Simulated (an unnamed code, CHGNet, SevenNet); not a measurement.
## Formation enthalpy of tetradymite Sb2Te3: levels of theory against measurement

Reference value: -0.117 ± 0.003 eV/atom (measured, 298 K, copied from a table, unchecked, no zero-point or thermal correction; as tabulated in Wang et al. (2021), doi:10.1038/s41598-021-94550-5).

```json
[
 {"level (code)": "CHGNet 0.3.0", "value (eV/atom)": "-0.359", "difference (eV/atom)": "-0.242"},
 {"level (code)": "CHGNet-r²SCAN", "value (eV/atom)": "-0.170", "difference (eV/atom)": "-0.053"},
 {"level (code)": "SevenNet-0", "value (eV/atom)": "-0.158", "difference (eV/atom)": "-0.041"},
 {"level (code)": "LDA (unnamed code)", "value (eV/atom)": "-0.119", "difference (eV/atom)": "-0.002"},
 {"level (code)": "PBE (unnamed code)", "value (eV/atom)": "-0.130", "difference (eV/atom)": "-0.013"},
 {"level (code)": "PBEsol (unnamed code)", "value (eV/atom)": "-0.123", "difference (eV/atom)": "-0.006"},
 {"level (code)": "r²SCAN (unnamed code)", "value (eV/atom)": "-0.132", "difference (eV/atom)": "-0.015"},
 {"level (code)": "HSE06 (unnamed code)", "value (eV/atom)": "-0.125", "difference (eV/atom)": "-0.008"}
]
```

Leaving aside CHGNet 0.3.0 (doubt noted below), CHGNet-r²SCAN (doubt noted below): The reference is too small against the doubts on it for a ranking.

The measured value isn't corrected to a static lattice, so vibrations enter the comparison.  Density-functional levels without +SOC have no spin–orbit coupling, which shifts binding energies of heavy elements. CHGNet 0.3.0, CHGNet-r²SCAN: the cell has another shape than the first-principles one, perhaps another minimum in the same group. CHGNet 0.3.0: the energies of CHGNet 0.3.0 can hold anion corrections fitted to measured formation enthalpies. LDA: LDA has no dispersion term either, though it tends to give short spacings of layers, chains or molecules. PBE, r²SCAN, HSE06: for a layered or molecular solid the relaxed cell lies over 5 % above the published volume, where the minimum can be shallow. PBE, r²SCAN: an element that serves as reference has a cell well above its measured volume. PBE, PBEsol, r²SCAN, HSE06: the cell comes from a level without a dispersion term, which matters for the spacing of layers, chains or molecules. Each level is taken at its own relaxed cell. Cutoffs and k meshes differ between the levels. The unnamed code's density-functional and Hartree–Fock values are scalar-relativistic unless marked +SOC, with PAW data made under PBE.

Machine-learned potentials (CHGNet 0.3.0, CHGNet-r²SCAN, SevenNet-0) are trained on DFT data: a solid inside that data is no test of them.

Differences are worked out from the printed values.

The unnamed code is a quantum-chemistry and plane-wave program.
